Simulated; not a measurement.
**Al2N (doublet): PBE, r2SCAN, PBE0, B3LYP, wB97X-V, wB97M-V, B2PLYP, RPA-PBE over vertical spin and charge gaps, cc-pVTZ**

How well do these functionals follow the top wave-function level for Al2N (doublet) over vertical spin and charge gaps?

Method: cc-pVTZ, all electrons in the functionals, frozen cores in the correlation of double hybrids and RPA; program: unnamed code, Gaussian basis.

Plan: PBE, r2SCAN, PBE0, B3LYP, wB97X-V, wB97M-V, B2PLYP, RPA-PBE, at charge 0, doublet; charge 0, quartet; charge 1, singlet; charge 1, triplet (not every functional at every point).

7 further runs of the same task are left out: 4 for a known fault of the program, 3 set aside as unsound or not needed.

### 1 The geometry

The geometry is a PBE0/def2-TZVP stationary point (not a proven minimum).

3 atoms, charge 0, spin multiplicity 2.

Atoms are counted from 1 here; the program's logs count them from 0.

Bond lengths: Al1–N2 1.714 Å, N2–Al3 1.714 Å. Angles: Al1–N2–Al3 180.0°.

No dispersion term is added; wB97X-V, wB97M-V hold VV10 nonlocal correlation. B3LYP takes the VWN-RPA correlation.

The geometry shown and the zero of energy belong to the point charge 0, doublet. The yardstick, UCCSD(T), and other wave-function levels (R restricted, U unrestricted, valence and pair active spaces) come from earlier runs.

### 2 PBE, charge 0, doublet

File in.yaml:

```yaml
crystal:
  periodic: [false, false, false]
  atoms:
    - {symbol: Al, position_ang: [0.000000, 0.000000, 1.714500]}
    - {symbol: N, position_ang: [0.000000, 0.000000, 0.000000]}
    - {symbol: Al, position_ang: [0.000000, 0.000000, -1.714500]}
basis:
  gaussian: {orbitals: cc-pVTZ}
magnetization: {spin_polarized: true, initial_magnetization: 1}
hamiltonian: {xc: {name: PBE}}
output: {orbitals: {seedname: orbitals}}
```

Started as:

```console
> dft run in.yaml --threads 2 --pin off --events-out ev --progress --plain --max-ram 24576MiB --backend cuda --devices 0, --max-vram 18GiB
```

What it wrote (excerpt; [...] marks lines left out):

```text
Functional definition: PBE
  name "PBE"
  cite "Perdew, Burke & Ernzerhof, Phys. Rev. Lett. 77, 3865 (1996) doi:10.1103/PhysRevLett.77.3865"
  parent pbe
[...]
721 factors; their error is unknown
[...]
mean field -14674.87425769 eV, -539.2916819832 hartree, gradient 1.2e-5 eV, S^2 0.754879; 6 other end points of the search recorded, 0 dependent functions left out
reference -14674.87428808 eV, -539.2916830998 hartree; 17, 16 occupied and 81, 82 virtual orbitals, 721 factors
Total energy: -14674.87428808 eV, -539.2916830998 hartree
```

Wall time 4.5 s (1 × H100 (card shared with other runs) with 2 threads of AMD EPYC 7R13, shared host); peak host memory 0.78 GiB.

From the report: ⟨S²⟩ of the determinant 0.755 (pure doublet: 0.75).

### 3 PBE, charge 0, quartet

Changes to in.yaml since step 2:

```diff
@@ -8,3 +8,3 @@
   gaussian: {orbitals: cc-pVTZ}
-magnetization: {spin_polarized: true, initial_magnetization: 1}
+magnetization: {spin_polarized: true, initial_magnetization: 3}
 hamiltonian: {xc: {name: PBE}}
```

Same command.

What it wrote (excerpt; [...] marks lines left out):

```text
Functional definition: PBE
  name "PBE"
  cite "Perdew, Burke & Ernzerhof, Phys. Rev. Lett. 77, 3865 (1996) doi:10.1103/PhysRevLett.77.3865"
  parent pbe
[...]
721 factors; their error is unknown
[...]
mean field -14671.81734555 eV, -539.1793425339 hartree, gradient 4.3e-6 eV, S^2 3.770231; 10 other end points of the search recorded, 0 dependent functions left out
reference -14671.81737783 eV, -539.1793437204 hartree; 18, 15 occupied and 80, 83 virtual orbitals, 721 factors
Total energy: -14671.81737783 eV, -539.1793437204 hartree
```

It took 7.5 s on 1 × H100 (card shared with other runs) with 2 threads of AMD EPYC 7R13, shared host; peak host memory 0.76 GiB.

From the report: ⟨S²⟩ of the determinant 3.770 (pure quartet: 3.75).

From charge 0, doublet: +70.5 kcal/mol.

### 4 PBE, charge 1, singlet

Changes to in.yaml since step 3:

```diff
@@ -8,3 +8,4 @@
   gaussian: {orbitals: cc-pVTZ}
-magnetization: {spin_polarized: true, initial_magnetization: 3}
+total_charge: 1
+magnetization: {spin_polarized: true, initial_magnetization: 0}
 hamiltonian: {xc: {name: PBE}}
```

Started as:

```console
> dft run in.yaml --threads 1 --pin off --events-out ev --progress --plain --max-ram 4096MiB --backend cpu
```

What it wrote (excerpt; [...] marks lines left out):

```text
Functional definition: PBE
  name "PBE"
  cite "Perdew, Burke & Ernzerhof, Phys. Rev. Lett. 77, 3865 (1996) doi:10.1103/PhysRevLett.77.3865"
  parent pbe
[...]
721 factors; their error is unknown
[...]
mean field -14667.16021338 eV, -539.0081960834 hartree, gradient 2.0e-5 eV, S^2 0.561006; 19 other end points of the search recorded, 0 dependent functions left out
reference -14667.16025022 eV, -539.0081974371 hartree; 16, 16 occupied and 82, 82 virtual orbitals, 721 factors
Total energy: -14667.16025022 eV, -539.0081974371 hartree
```

Wall time 17 s (1 thread of AMD EPYC 7R13, shared host).

From the report: ⟨S²⟩ of the determinant 0.561 (pure singlet: 0.00). The determinant is far from a pure spin state, so its energy mixes those of several spin states (harmless only where they are near-degenerate, as at dissociation).

From charge 0, doublet: +177.9 kcal/mol.

### 5 PBE, charge 1, triplet

Changes to in.yaml since step 4:

```diff
@@ -9,3 +9,3 @@
 total_charge: 1
-magnetization: {spin_polarized: true, initial_magnetization: 0}
+magnetization: {spin_polarized: true, initial_magnetization: 2}
 hamiltonian: {xc: {name: PBE}}
```

Started as:

```console
> dft run in.yaml --threads 2 --pin off --events-out ev --progress --plain --max-ram 24576MiB --backend cuda --devices 0, --max-vram 18GiB
```

What it wrote (excerpt; [...] marks lines left out):

```text
Functional definition: PBE
  name "PBE"
  cite "Perdew, Burke & Ernzerhof, Phys. Rev. Lett. 77, 3865 (1996) doi:10.1103/PhysRevLett.77.3865"
  parent pbe
[...]
721 factors; their error is unknown
[...]
mean field -14666.77214974 eV, -538.9939350076 hartree, gradient 1.4e-6 eV, S^2 2.006756; 10 other end points of the search recorded, 0 dependent functions left out
reference -14666.77218661 eV, -538.9939363627 hartree; 17, 15 occupied and 81, 83 virtual orbitals, 721 factors
Total energy: -14666.77218661 eV, -538.9939363627 hartree
```

It took 16 s on 1 × H100 (card shared with other runs) with 2 threads of AMD EPYC 7R13, shared host; peak host memory 0.78 GiB.

From the report: ⟨S²⟩ of the determinant 2.007 (pure triplet: 2.00).

From charge 0, doublet: +186.8 kcal/mol.

### 6 r2SCAN, charge 0, doublet

Changes to in.yaml since step 5:

```diff
@@ -8,5 +8,3 @@
   gaussian: {orbitals: cc-pVTZ}
-total_charge: 1
-magnetization: {spin_polarized: true, initial_magnetization: 2}
-hamiltonian: {xc: {name: PBE}}
-output: {orbitals: {seedname: orbitals}}
+magnetization: {spin_polarized: true, initial_magnetization: 1}
+hamiltonian: {xc: {name: r2SCAN}}
```

Same command.

What it wrote (excerpt; [...] marks lines left out):

```text
Functional definition: r2SCAN
  name "r2SCAN"
  cite "Furness, Kaplan, Ning, Perdew & Sun, J. Phys. Chem. Lett. 11, 8208 (2020) doi:10.1021/acs.jpclett.0c02405"
  cite "Furness, Kaplan, Ning, Perdew & Sun, J. Phys. Chem. Lett. 11, 9248 (2020) doi:10.1021/acs.jpclett.0c03077"
  parent r2scan
[...]
721 factors; their error is unknown
[...]
mean field -14681.52493545 eV, -539.5360898829 hartree, gradient 3.2e-5 eV, S^2 0.762537; 7 other end points of the search recorded, 0 dependent functions left out
reference -14681.52495086 eV, -539.5360904489 hartree; 17, 16 occupied and 81, 82 virtual orbitals, 721 factors
Total energy: -14681.52495086 eV, -539.5360904489 hartree
```

It took 7 s on 1 × H100 (card shared with other runs) with 2 threads of AMD EPYC 7R13, shared host; peak host memory 0.81 GiB.

From the report: ⟨S²⟩ of the determinant 0.763 (pure doublet: 0.75).

### 7 r2SCAN, charge 0, quartet

Changes to in.yaml since step 6:

```diff
@@ -8,3 +8,3 @@
   gaussian: {orbitals: cc-pVTZ}
-magnetization: {spin_polarized: true, initial_magnetization: 1}
+magnetization: {spin_polarized: true, initial_magnetization: 3}
 hamiltonian: {xc: {name: r2SCAN}}
```

The command is unchanged.

What it wrote (excerpt; [...] marks lines left out):

```text
Functional definition: r2SCAN
  name "r2SCAN"
  cite "Furness, Kaplan, Ning, Perdew & Sun, J. Phys. Chem. Lett. 11, 8208 (2020) doi:10.1021/acs.jpclett.0c02405"
  cite "Furness, Kaplan, Ning, Perdew & Sun, J. Phys. Chem. Lett. 11, 9248 (2020) doi:10.1021/acs.jpclett.0c03077"
  parent r2scan
[...]
721 factors; their error is unknown
[...]
mean field -14678.79901624 eV, -539.4359141994 hartree, gradient 5.0e-5 eV, S^2 3.786872; 9 other end points of the search recorded, 0 dependent functions left out
reference -14678.79903378 eV, -539.4359148442 hartree; 18, 15 occupied and 80, 83 virtual orbitals, 721 factors
Total energy: -14678.79903378 eV, -539.4359148442 hartree
```

Run time: 7.5 s. Hardware: 1 × H100 (card shared with other runs) with 2 threads of AMD EPYC 7R13, shared host; peak host memory 0.8 GiB.

From the report: ⟨S²⟩ of the determinant 3.787 (pure quartet: 3.75).

From charge 0, doublet: +62.9 kcal/mol.

### 8 r2SCAN, charge 1, singlet

Changes to in.yaml since step 7:

```diff
@@ -8,3 +8,4 @@
   gaussian: {orbitals: cc-pVTZ}
-magnetization: {spin_polarized: true, initial_magnetization: 3}
+total_charge: 1
+magnetization: {spin_polarized: true, initial_magnetization: 0}
 hamiltonian: {xc: {name: r2SCAN}}
```

Started as:

```console
> dft run in.yaml --threads 1 --pin off --events-out ev --progress --plain --max-ram 4096MiB --backend cpu
```

What it wrote (excerpt; [...] marks lines left out):

```text
Functional definition: r2SCAN
  name "r2SCAN"
  cite "Furness, Kaplan, Ning, Perdew & Sun, J. Phys. Chem. Lett. 11, 8208 (2020) doi:10.1021/acs.jpclett.0c02405"
  cite "Furness, Kaplan, Ning, Perdew & Sun, J. Phys. Chem. Lett. 11, 9248 (2020) doi:10.1021/acs.jpclett.0c03077"
  parent r2scan
[...]
721 factors; their error is unknown
[...]
mean field -14673.95496515 eV, -539.2578986055 hartree, gradient 1.9e-5 eV, S^2 0.833497; 12 other end points of the search recorded, 0 dependent functions left out
reference -14673.95498459 eV, -539.2578993198 hartree; 16, 16 occupied and 82, 82 virtual orbitals, 721 factors
Total energy: -14673.95498459 eV, -539.2578993198 hartree
```

Run time: 48 s. Hardware: 1 thread of AMD EPYC 7R13, shared host; peak memory 0.28 GiB.

From the report: ⟨S²⟩ of the determinant 0.833 (pure singlet: 0.00). The determinant is far from a pure spin state, so its energy mixes those of several spin states (harmless only where they are near-degenerate, as at dissociation).

From charge 0, doublet: +174.6 kcal/mol.

### 9 r2SCAN, charge 1, triplet

Changes to in.yaml since step 8:

```diff
@@ -9,3 +9,4 @@
 total_charge: 1
-magnetization: {spin_polarized: true, initial_magnetization: 0}
+magnetization: {spin_polarized: true, initial_magnetization: 2}
 hamiltonian: {xc: {name: r2SCAN}}
+output: {forces: true}
```

Started as:

```console
> dft run in.yaml --threads 2 --pin off --events-out ev --progress --plain --max-ram 24576MiB --backend cuda --devices 0, --max-vram 18GiB
```

What it wrote:

```text
Functional definition: r2SCAN
  name "r2SCAN"
  cite "Furness, Kaplan, Ning, Perdew & Sun, J. Phys. Chem. Lett. 11, 8208 (2020) doi:10.1021/acs.jpclett.0c02405"
  cite "Furness, Kaplan, Ning, Perdew & Sun, J. Phys. Chem. Lett. 11, 9248 (2020) doi:10.1021/acs.jpclett.0c03077"
  parent r2scan
  parameter k0 = 0.174
  parameter k1 = 0.065
  parameter a1 = 4.9479
  exchange = r2scan_x(k0 = k0, k1 = k1, a1 = a1)
  correlation = r2scan_c
721 factors; their error is unknown
mean field evaluation 1: about -14636.9516 eV, gradient 9.3e1 eV
mean field evaluation 2: about -14442.7043 eV, gradient 1.1e2 eV
mean field evaluation 4: about -14662.6840 eV, gradient 4.8e1 eV
mean field evaluation 8: about -14673.7353 eV, gradient 3.8e-1 eV
mean field evaluation 16: about -14673.7221 eV, gradient 1.4e-3 eV
mean field evaluation 32: about -14672.7269 eV, gradient 1.4e-5 eV
mean field -14673.72214722 eV, -539.2493427042 hartree, gradient 1.6e-5 eV, S^2 2.011550; 5 other end points of the search recorded, 0 dependent functions left out
the calculation of the forces begins
reference -14673.72216721 eV, -539.2493434388 hartree; 17, 15 occupied and 81, 83 virtual orbitals, 721 factors
Total energy: -14673.72216721 eV, -539.2493434388 hartree
Atom 0 at     0.000000     0.000000     1.714500 Å, force     0.000000     0.000000    -0.891419 eV/Å
Atom 1 at     0.000000     0.000000     0.000000 Å, force    -0.000000    -0.000000     0.000000 eV/Å
Atom 2 at     0.000000     0.000000    -1.714500 Å, force     0.000000     0.000000     0.891419 eV/Å
Dipole moment:    -0.000000    -0.000000     0.000000 e Å
```

It took 11 s on 1 × H100 (card shared with other runs) with 2 threads of AMD EPYC 7R13, shared host; peak host memory 0.8 GiB.

From the report: ⟨S²⟩ of the determinant 2.012 (pure triplet: 2.00).

From charge 0, doublet: +179.9 kcal/mol.

### 10 PBE0, charge 0, doublet

Changes to in.yaml since step 9:

```diff
@@ -8,5 +8,4 @@
   gaussian: {orbitals: cc-pVTZ}
-total_charge: 1
-magnetization: {spin_polarized: true, initial_magnetization: 2}
-hamiltonian: {xc: {name: r2SCAN}}
-output: {forces: true}
+magnetization: {spin_polarized: true, initial_magnetization: 1}
+hamiltonian: {xc: {name: PBE0}}
+output: {orbitals: {seedname: orbitals}}
```

The command is unchanged.

What it wrote (excerpt; [...] marks lines left out):

```text
Functional definition: PBE0
  name "PBE0"
  cite "Adamo & Barone, J. Chem. Phys. 110, 6158 (1999) doi:10.1063/1.478522"
  cite "Perdew, Burke & Ernzerhof, Phys. Rev. Lett. 77, 3865 (1996) doi:10.1103/PhysRevLett.77.3865"
  parent pbe
[...]
748 factors; their error is unknown
[...]
mean field -14675.74608106 eV, -539.3237209010 hartree, gradient 1.1e-5 eV, S^2 0.761355; 1 other end points of the search recorded, 0 dependent functions left out
reference -14675.74610408 eV, -539.3237217471 hartree; 17, 16 occupied and 81, 82 virtual orbitals, 748 factors
Total energy: -14675.74610408 eV, -539.3237217471 hartree
```

Run time: 2.6 s. Hardware: 1 × H100 (card shared with other runs) with 2 threads of AMD EPYC 7R13, shared host; peak host memory 0.79 GiB.

From the report: ⟨S²⟩ of the determinant 0.761 (pure doublet: 0.75).

### 11 PBE0, charge 0, quartet

Changes to in.yaml since step 10:

```diff
@@ -8,3 +8,3 @@
   gaussian: {orbitals: cc-pVTZ}
-magnetization: {spin_polarized: true, initial_magnetization: 1}
+magnetization: {spin_polarized: true, initial_magnetization: 3}
 hamiltonian: {xc: {name: PBE0}}
```

Launched as before.

What it wrote (excerpt; [...] marks lines left out):

```text
Functional definition: PBE0
  name "PBE0"
  cite "Adamo & Barone, J. Chem. Phys. 110, 6158 (1999) doi:10.1063/1.478522"
  cite "Perdew, Burke & Ernzerhof, Phys. Rev. Lett. 77, 3865 (1996) doi:10.1103/PhysRevLett.77.3865"
  parent pbe
[...]
748 factors; their error is unknown
[...]
mean field -14672.78952710 eV, -539.2150695469 hartree, gradient 1.1e-5 eV, S^2 3.785425; 5 other end points of the search recorded, 0 dependent functions left out
reference -14672.78955179 eV, -539.2150704542 hartree; 18, 15 occupied and 80, 83 virtual orbitals, 748 factors
Total energy: -14672.78955179 eV, -539.2150704542 hartree
```

It took 7.5 s on 1 × H100 (card shared with other runs) with 2 threads of AMD EPYC 7R13, shared host; peak host memory 0.79 GiB.

From the report: ⟨S²⟩ of the determinant 3.785 (pure quartet: 3.75).

From charge 0, doublet: +68.2 kcal/mol.

Orbitals, density, ELF and potential are computed afterwards from the orbital file.

Frontier orbitals at PBE0/cc-pVTZ (alpha spin), with the share of their density that lies nearest to each atom:

```tsv
orbital	energy (eV)	lies on
HOMO-1	-7.01	Al1, Al3 about 38 % each; N2 24 %
HOMO	-3.28	Al1, Al3 about 48 % each
LUMO	-1.82	Al1, Al3 about 48 % each
```

ELF in a plane through or near 3 of the atoms.

Ten even steps from '0' (0.00) to '9' (0.96):
```
0001244542000000002455421000
0003577763100000013677753000
0026789985210000125899876200
0137999996322222236899997310
0148999996433333346999998410
0248999985445555445899998420
0258998633467777643369998520
0258984100278888720014898520
0247851374178768624731687420
0147741677177318527761487420
0147741667177418527661477420
0247851474178668615731687420
0248984111278888631114898520
0258998633467777643368998520
0248999985445555445899998420
0148999996433333346999998410
0137999996322222236899997310
0026889985210000125899886200
0003577763100000013677753000
0001245541000000002455421000
```
The map spans 8.6 Å across and 5.2 Å up, centred on the molecule. Atoms in the plane (x, y in Å): Al1 (1.7, 0.0), N2 (0.0, 0.0), Al3 (-1.7, 0.0).

On the surface of density 0.002 e/bohr³ the electrostatic potential runs from -1.26 V near N2 to 2.05 V near Al1.

The spin density lies nearest to Al1, Al3 about 46 % each; N2 8 %.

### 12 PBE0, charge 1, singlet

Changes to in.yaml since step 11:

```diff
@@ -8,3 +8,4 @@
   gaussian: {orbitals: cc-pVTZ}
-magnetization: {spin_polarized: true, initial_magnetization: 3}
+total_charge: 1
+magnetization: {spin_polarized: true, initial_magnetization: 0}
 hamiltonian: {xc: {name: PBE0}}
```

Started as:

```console
> dft run in.yaml --threads 1 --pin off --events-out ev --progress --plain --max-ram 4096MiB --backend cpu
```

What it wrote (excerpt; [...] marks lines left out):

```text
Functional definition: PBE0
  name "PBE0"
  cite "Adamo & Barone, J. Chem. Phys. 110, 6158 (1999) doi:10.1063/1.478522"
  cite "Perdew, Burke & Ernzerhof, Phys. Rev. Lett. 77, 3865 (1996) doi:10.1103/PhysRevLett.77.3865"
  parent pbe
[...]
748 factors; their error is unknown
[...]
mean field -14668.10531486 eV, -539.0429279223 hartree, gradient 8.1e-6 eV, S^2 0.816855; 5 other end points of the search recorded, 0 dependent functions left out
reference -14668.10534328 eV, -539.0429289668 hartree; 16, 16 occupied and 82, 82 virtual orbitals, 748 factors
Total energy: -14668.10534328 eV, -539.0429289668 hartree
```

Wall time 9 s (1 thread of AMD EPYC 7R13, shared host); peak memory 0.27 GiB.

From the report: ⟨S²⟩ of the determinant 0.817 (pure singlet: 0.00). The determinant is far from a pure spin state, so its energy mixes those of several spin states (harmless only where they are near-degenerate, as at dissociation).

From charge 0, doublet: +176.2 kcal/mol.

### 13 PBE0, charge 1, triplet

Changes to in.yaml since step 12:

```diff
@@ -9,4 +9,4 @@
 total_charge: 1
-magnetization: {spin_polarized: true, initial_magnetization: 0}
+magnetization: {spin_polarized: true, initial_magnetization: 2}
 hamiltonian: {xc: {name: PBE0}}
-output: {orbitals: {seedname: orbitals}}
+output: {forces: true, orbitals: {seedname: orbitals}}
```

Started as:

```console
> dft run in.yaml --threads 2 --pin off --events-out ev --progress --plain --max-ram 24576MiB --backend cuda --devices 0, --max-vram 18GiB
```

What it wrote (excerpt; [...] marks lines left out):

```text
Functional definition: PBE0
  name "PBE0"
  cite "Adamo & Barone, J. Chem. Phys. 110, 6158 (1999) doi:10.1063/1.478522"
  cite "Perdew, Burke & Ernzerhof, Phys. Rev. Lett. 77, 3865 (1996) doi:10.1103/PhysRevLett.77.3865"
  parent pbe
[...]
748 factors; their error is unknown
[...]
mean field -14667.85910638 eV, -539.0338799275 hartree, gradient 4.1e-5 eV, S^2 2.006769; 1 other end points of the search recorded, 0 dependent functions left out
[...]
reference -14667.85913456 eV, -539.0338809631 hartree; 17, 15 occupied and 81, 83 virtual orbitals, 748 factors
Total energy: -14667.85913456 eV, -539.0338809631 hartree
Atom 0 at     0.000000     0.000000     1.714500 Å, force    -0.000000    -0.000000    -1.043404 eV/Å
Atom 1 at     0.000000     0.000000     0.000000 Å, force     0.000000     0.000000     0.000000 eV/Å
Atom 2 at     0.000000     0.000000    -1.714500 Å, force    -0.000000    -0.000000     1.043404 eV/Å
Dipole moment:    -0.000000    -0.000000     0.000000 e Å
```

Wall time 7 s (1 × H100 (card shared with other runs) with 2 threads of AMD EPYC 7R13, shared host); peak host memory 0.8 GiB.

From the report: ⟨S²⟩ of the determinant 2.007 (pure triplet: 2.00).

From charge 0, doublet: +181.9 kcal/mol.

### 14 B3LYP, charge 0, doublet

File in.yaml:

```yaml
crystal:
  periodic: [false, false, false]
  atoms:
    - {symbol: Al, position_ang: [0.000000, 0.000000, 1.714500]}
    - {symbol: N, position_ang: [0.000000, 0.000000, 0.000000]}
    - {symbol: Al, position_ang: [0.000000, 0.000000, -1.714500]}
basis:
  gaussian: {orbitals: cc-pVTZ}
magnetization: {spin_polarized: true, initial_magnetization: 1}
hamiltonian: {xc: {name: B3LYP}}
```

Launched as before.

What it wrote (excerpt; [...] marks lines left out):

```text
Functional definition: B3LYP
  name "B3LYP"
  cite "Stephens, Devlin, Chabalowski & Frisch, J. Phys. Chem. 98, 11623 (1994) doi:10.1021/j100096a001"
  cite "Becke, Phys. Rev. A 38, 3098 (1988) doi:10.1103/PhysRevA.38.3098"
  cite "Lee, Yang & Parr, Phys. Rev. B 37, 785 (1988) doi:10.1103/PhysRevB.37.785"
  cite "Vosko, Wilk & Nusair, Can. J. Phys. 58, 1200 (1980) doi:10.1139/p80-159"
[...]
745 factors; their error is unknown
[...]
mean field -14684.98529907 eV, -539.6632559002 hartree, gradient 1.6e-5 eV, S^2 0.757626; 1 other end points of the search recorded, 0 dependent functions left out
reference -14684.98548659 eV, -539.6632627913 hartree; 17, 16 occupied and 81, 82 virtual orbitals, 745 factors
Total energy: -14684.98548659 eV, -539.6632627913 hartree
```

Wall time 3.5 s (1 × H100 (card shared with other runs) with 2 threads of AMD EPYC 7R13, shared host); peak host memory 0.78 GiB.

From the report: ⟨S²⟩ of the determinant 0.758 (pure doublet: 0.75).

### 15 B3LYP, charge 0, quartet

Changes to in.yaml since step 14:

```diff
@@ -8,3 +8,3 @@
   gaussian: {orbitals: cc-pVTZ}
-magnetization: {spin_polarized: true, initial_magnetization: 1}
+magnetization: {spin_polarized: true, initial_magnetization: 3}
 hamiltonian: {xc: {name: B3LYP}}
```

Same command.

What it wrote (excerpt; [...] marks lines left out):

```text
Functional definition: B3LYP
  name "B3LYP"
  cite "Stephens, Devlin, Chabalowski & Frisch, J. Phys. Chem. 98, 11623 (1994) doi:10.1021/j100096a001"
  cite "Becke, Phys. Rev. A 38, 3098 (1988) doi:10.1103/PhysRevA.38.3098"
  cite "Lee, Yang & Parr, Phys. Rev. B 37, 785 (1988) doi:10.1103/PhysRevB.37.785"
  cite "Vosko, Wilk & Nusair, Can. J. Phys. 58, 1200 (1980) doi:10.1139/p80-159"
[...]
745 factors; their error is unknown
[...]
mean field -14681.70788114 eV, -539.5428130129 hartree, gradient 8.1e-6 eV, S^2 3.769925; 4 other end points of the search recorded, 0 dependent functions left out
reference -14681.70806610 eV, -539.5428198101 hartree; 18, 15 occupied and 80, 83 virtual orbitals, 745 factors
Total energy: -14681.70806610 eV, -539.5428198101 hartree
```

Wall time 6.5 s (1 × H100 (card shared with other runs) with 2 threads of AMD EPYC 7R13, shared host); peak host memory 0.79 GiB.

From the report: ⟨S²⟩ of the determinant 3.770 (pure quartet: 3.75).

From charge 0, doublet: +75.6 kcal/mol.

(Part 1 of 3 ends here.)
